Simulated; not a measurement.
**H2F (doublet): one geometry, many settings at distance H1–H2 along a hydrogen transfer = 0.782 Å**

What do other methods and options give for H2F (doublet) at this geometry, and how long do they take?

The runs use an electronic-structure code, Gaussian basis; the settings change from run to run.

6 further runs of the same task are left out: 6 that didn't finish.

### 1 The system

The geometry derives from fragments relaxed apart (PBE0/def2-TZVP) and kept rigid, so it is no stationary point. A hydrogen atom is moved between rigid fragments.

3 atoms, charge 0, spin multiplicity 2.

Atoms are counted from 1 here; the program's logs count them from 0.

Bond lengths: H1–H2 0.782 Å, H2–F3 1.119 Å. Angles: H1–H2–F3 180.0°.

### 2 HF/def2-TZVP

The input, in.yaml:

```yaml
crystal:
  periodic: [false, false, false]
  atoms:
    - {symbol: H, position_ang: [0.000000, 0.000000, -0.894333]}
    - {symbol: H, position_ang: [0.000000, 0.000000, -0.112333]}
    - {symbol: F, position_ang: [0.000000, 0.000000, 1.006667]}
basis:
  gaussian: {orbitals: def2-TZVP}
magnetization: {spin_polarized: true, initial_magnetization: 1}
hamiltonian: {xc: hf}
output: {orbitals: {seedname: orbitals}}
```

Command:

```bash
$ dft run in.yaml --threads 1 --pin off --events-out ev --progress --plain --max-ram 2393MiB
```

The log of the run:

```text
Functional definition: HF
  name "HF"
  cite "Fock, Z. Phys. 61, 126 (1930) doi:10.1007/BF01340294"
  parent pbe
  exchange = exact_x
  correlation = 0
285 factors; their error is unknown
mean field evaluation 1: about -2733.4686 eV, gradient 1.6e1 eV
mean field evaluation 2: about -2734.4393 eV, gradient 1.1e1 eV
mean field evaluation 4: about -2734.8370 eV, gradient 9.7e-1 eV
mean field evaluation 8: about -2734.9235 eV, gradient 2.2e-1 eV
mean field evaluation 16: about -2732.8855 eV, gradient 1.1e0 eV
mean field -2734.92395874 eV, -100.5066016857 hartree, gradient 6.7e-6 eV, S^2 0.785415; 0 other end points of the search recorded, 0 dependent functions left out
reference -2734.92395874 eV, -100.5066016857 hartree; 6, 5 occupied and 37, 38 virtual orbitals, 285 factors
Total energy: -2734.92395874 eV, -100.5066016857 hartree
```

Run time: 0.12 s. Hardware: 1 thread of Arm Neoverse V2, shared host.

From the report: ⟨S²⟩ of the determinant 0.785 (pure doublet: 0.75).

### 3 BCCD(T) on UHF/6-31++G**

in.yaml, as its differences from that of step 2:

```diff
@@ -7,5 +7,5 @@
 basis:
-  gaussian: {orbitals: def2-TZVP}
+  gaussian: {orbitals: "6-31++G**"}
 magnetization: {spin_polarized: true, initial_magnetization: 1}
-hamiltonian: {xc: hf}
-output: {orbitals: {seedname: orbitals}}
+correlation: {method: bccd_t, electrons: outside_noble_gas}
+output: {forces: true}
```

Same command.

The log of the run:

```text
Functional definition: HF
  name "HF"
  cite "Fock, Z. Phys. 61, 126 (1930) doi:10.1007/BF01340294"
  parent pbe
  exchange = exact_x
  correlation = 0
266 factors; integrals over basis functions are off by at most 7.9e-4 eV
mean field evaluation 1: about -2732.4390 eV, gradient 1.6e1 eV
mean field evaluation 2: about -2732.4408 eV, gradient 1.6e1 eV
mean field evaluation 4: about -2733.7295 eV, gradient 2.3e0 eV
mean field evaluation 8: about -2733.8127 eV, gradient 2.8e-1 eV
mean field evaluation 16: about -2733.7900 eV, gradient 8.9e-1 eV
mean field evaluation 32: about -2733.7963 eV, gradient 7.5e-1 eV
mean field evaluation 64: about -2731.7493 eV, gradient 1.4e-1 eV
mean field evaluation 96: about -2731.7495 eV, gradient 3.1e-4 eV
mean field -2733.81544630 eV, -100.4658646049 hartree, gradient 7.6e-6 eV, S^2 0.783553; 3 other end points of the search recorded, 0 dependent functions left out
determinant -2733.81544630 eV, -100.4658646049 hartree, with singles and doubles -2739.39610650 eV, -100.6709500844 hartree
determinant -2731.74953197 eV, -100.3899436537 hartree, with singles and doubles -2736.51273951 eV, -100.5649883020 hartree
1 core orbitals not correlated: weight in the atoms' cores, before any rotation towards them, 1.000 or more for the frozen orbitals, at most 0.000 for the correlated occupied ones
reference -2733.81544630 eV, -100.4658646049 hartree; 5, 4 occupied and 25, 26 virtual orbitals, 266 factors
second order -5.25044929 eV of doubles, -0.00000000 eV of singles
cycle   1  -5.55823382 eV  change   -1.7e-1 eV  update   3.4e-2
cycle   2  -5.59153294 eV  change   -3.3e-2 eV  update   1.0e-2
cycle   3  -5.58641470 eV  change    5.1e-3 eV  update   6.5e-3
cycle   4  -5.58597622 eV  change    4.4e-4 eV  update   2.2e-3
cycle   5  -5.58641743 eV  change   -4.4e-4 eV  update   1.1e-3
cycle   6  -5.58634473 eV  change    7.3e-5 eV  update   4.5e-4
cycle   7  -5.58620502 eV  change    1.4e-4 eV  update   1.3e-4
cycle   8  -5.58619503 eV  change    1.0e-5 eV  update   3.8e-5
cycle   9  -5.58618531 eV  change    9.7e-6 eV  update   1.3e-5
cycle  10  -5.58618438 eV  change    9.3e-7 eV  update   4.3e-6
cycle  11  -5.58618616 eV  change   -1.8e-6 eV  update   1.8e-6
cycle  12  -5.58618565 eV  change    5.0e-7 eV  update   5.7e-7
perturbative correction -0.12210721 eV, -0.0044873572 hartree
the calculation of the forces begins
Total energy: -2739.52373916 eV, -100.6756404984 hartree
Atom 0 at     0.000000     0.000000    -0.894333 Å, force    -0.000000    -0.000000    -3.286387 eV/Å
Atom 1 at     0.000000     0.000000    -0.112333 Å, force    -0.000000    -0.000000     3.525716 eV/Å
Atom 2 at     0.000000     0.000000     1.006667 Å, force     0.000000    -0.000000    -0.239329 eV/Å
Dipole moment:    -0.000000     0.000000    -0.413178 e Å
```

Run time: 1.6 s. Hardware: 1 thread of Arm Neoverse V2, shared host.

From the report: ⟨S²⟩ of the determinant 0.784 (pure doublet: 0.75); correlation -5.7083 eV; largest double amplitude 0.05.

### 4 NEVPT2(7,4)/def2-SVP

The input, in.yaml:

```yaml
crystal:
  periodic: [false, false, false]
  atoms:
    - {symbol: H, position_ang: [0.000000, 0.000000, -0.894333]}
    - {symbol: H, position_ang: [0.000000, 0.000000, -0.112333]}
    - {symbol: F, position_ang: [0.000000, 0.000000, 1.006667]}
basis:
  gaussian: {orbitals: def2-SVP}
magnetization: {spin_polarized: false, initial_magnetization: 1}
correlation: {method: sc_nevpt2, electrons: outside_noble_gas, active_space: {window: {electrons: 7, orbitals: 4}, states: [{multiplicity: 2, weights: [1, 1, 1]}], root: 0}}
accuracy: high
```

Launched as before.

The log of the run:

```text
Functional definition: HF
  name "HF"
  cite "Fock, Z. Phys. 61, 126 (1930) doi:10.1007/BF01340294"
  parent pbe
  exchange = exact_x
  correlation = 0
381 factors; integrals over basis functions are off by at most 3.7e-9 eV
mean field evaluation 1: about -2729.6350 eV, gradient 2.0e1 eV
mean field evaluation 2: about -2729.6354 eV, gradient 2.0e1 eV
mean field evaluation 4: about -2730.8999 eV, gradient 1.8e0 eV
mean field evaluation 8: about -2730.9192 eV, gradient 3.6e-1 eV
mean field evaluation 16: about -2730.9239 eV, gradient 1.7e-8 eV
mean field evaluation 32: about -2729.2084 eV, gradient 1.5e-2 eV
mean field -2730.92389969 eV, -100.3596022270 hartree, gradient 1.7e-8 eV, S^2 0.750000; 5 other end points of the search recorded, 0 dependent functions left out
reference -2730.92389969 eV, -100.3596022270 hartree; 6, 5 occupied and 18, 19 virtual orbitals, 381 factors
state -2730.64674521 eV, -100.3494169876 hartree
state -2729.14672991 eV, -100.2942924422 hartree
state -2729.14672991 eV, -100.2942924422 hartree
state -2730.64674521 eV, -100.3494169876 hartree; corrected -2736.18079047 eV, -100.5527893999 hartree
state -2729.14672991 eV, -100.2942924422 hartree; corrected -2733.60572171 eV, -100.4581573684 hartree
state -2729.14672991 eV, -100.2942924422 hartree; corrected -2733.60572171 eV, -100.4581573684 hartree
WARN: 1 active orbitals are nearly empty or full. The corrections depend on them more than the energy does, and are more stable in an active space without them
Total energy: -2736.18079047 eV, -100.5527893999 hartree
```

Wall time 0.24 s (1 thread of Arm Neoverse V2, shared host).

From the report: 2 determinants; active occupations (of the averaged states) 2.00, 1.67, 1.67, 1.67. The report marks this result as in doubt.

### 5 CCSDT on UHF/aug-cc-pVDZ

The input, in.yaml:

```yaml
crystal:
  periodic: [false, false, false]
  atoms:
    - {symbol: H, position_ang: [0.000000, 0.000000, -0.894333]}
    - {symbol: H, position_ang: [0.000000, 0.000000, -0.112333]}
    - {symbol: F, position_ang: [0.000000, 0.000000, 1.006667]}
basis:
  gaussian: {orbitals: aug-cc-pVDZ}
magnetization: {spin_polarized: true, initial_magnetization: 1}
correlation: {method: ccsdt, electrons: outside_noble_gas, diis_vectors: 4}
scf: {lower_state_search: off}
```

Launched as before.

The log of the run:

```text
Functional definition: HF
  name "HF"
  cite "Fock, Z. Phys. 61, 126 (1930) doi:10.1007/BF01340294"
  parent pbe
  exchange = exact_x
  correlation = 0
these checks for a lower state are left out or cut short: stability, starts, cluster_reference, orbital_swaps, neighbouring_geometries, increment
615 factors; integrals over basis functions are off by at most 1.7e-7 eV
mean field evaluation 1: about -2732.6607 eV, gradient 1.6e1 eV
mean field evaluation 2: about -2732.6612 eV, gradient 1.6e1 eV
mean field evaluation 4: about -2733.9562 eV, gradient 2.3e0 eV
mean field evaluation 8: about -2734.0384 eV, gradient 3.0e-1 eV
mean field -2734.04175638 eV, -100.4741813467 hartree, gradient 2.8e-6 eV, S^2 0.784490; 0 other end points of the search recorded, 0 dependent functions left out
1 core orbitals not correlated: weight in the atoms' cores, before any rotation towards them, 1.000 or more for the frozen orbitals, at most 0.000 for the correlated occupied ones
reference -2734.04175638 eV, -100.4741813467 hartree; 5, 4 occupied and 35, 36 virtual orbitals, 615 factors
second order -6.09189196 eV of doubles, -0.00000000 eV of singles
cycle   1  -6.22364365 eV  change   -1.3e-1 eV  update   7.3e-2
cycle   2  -6.48930052 eV  change   -2.7e-1 eV  update   3.4e-2
cycle   3  -6.66333619 eV  change   -1.7e-1 eV  update   2.0e-2
cycle   4  -6.66286980 eV  change    4.7e-4 eV  update   7.5e-3
cycle   5  -6.65252056 eV  change    1.0e-2 eV  update   4.1e-3
cycle   6  -6.65234489 eV  change    1.8e-4 eV  update   2.0e-3
cycle   7  -6.65173036 eV  change    6.1e-4 eV  update   8.6e-4
cycle   8  -6.65243804 eV  change   -7.1e-4 eV  update   3.3e-4
cycle   9  -6.65300813 eV  change   -5.7e-4 eV  update   1.5e-4
cycle  10  -6.65307834 eV  change   -7.0e-5 eV  update   6.1e-5
cycle  11  -6.65316429 eV  change   -8.6e-5 eV  update   3.2e-5
cycle  12  -6.65321501 eV  change   -5.1e-5 eV  update   1.9e-5
cycle  13  -6.65322403 eV  change   -9.0e-6 eV  update   6.9e-6
cycle  14  -6.65322750 eV  change   -3.5e-6 eV  update   3.7e-6
cycle  15  -6.65323062 eV  change   -3.1e-6 eV  update   2.3e-6
cycle  16  -6.65322955 eV  change    1.1e-6 eV  update   9.8e-7
cycle  17  -6.65322887 eV  change    6.8e-7 eV  update   5.3e-7
Total energy: -2740.69498524 eV, -100.7186829979 hartree
Checks for a lower state left out: stability, starts, cluster_reference, orbital_swaps, neighbouring_geometries, increment
```

It took 7.5 s on 1 thread of Arm Neoverse V2, shared host.

From the report: ⟨S²⟩ of the determinant 0.784 (pure doublet: 0.75); correlation -6.6532 eV; T1 0.025; largest double amplitude 0.04.

### 6 All runs side by side

 † marks a result that the program doubts.

```csv
level,correlated,functions,energy (eV),time
HF/def2-TZVP,,43,-2734.9240,0.12 s
BCCD(T) on UHF/6-31++G**,outside noble gas,31,-2739.5237,1.6 s
"NEVPT2(7,4)/def2-SVP (lowest root of an average) †",outside noble gas,24,-2736.1808,0.24 s
CCSDT on UHF/aug-cc-pVDZ,outside noble gas,41,-2740.6950,7.5 s
```

### 7 Summary of results

| quantity | value |
| --- | --- |
| runs | 4 |
| quickest | HF/def2-TZVP, 0.12 s |
| slowest | CCSDT on UHF/aug-cc-pVDZ, 7.5 s |

**Reading.** Total energies in different bases, with other cores or another treatment of relativity can't be set against each other. CCSDT on UHF/aug-cc-pVDZ took 63 times as long as HF/def2-TZVP; the jobs differ in more than the method.
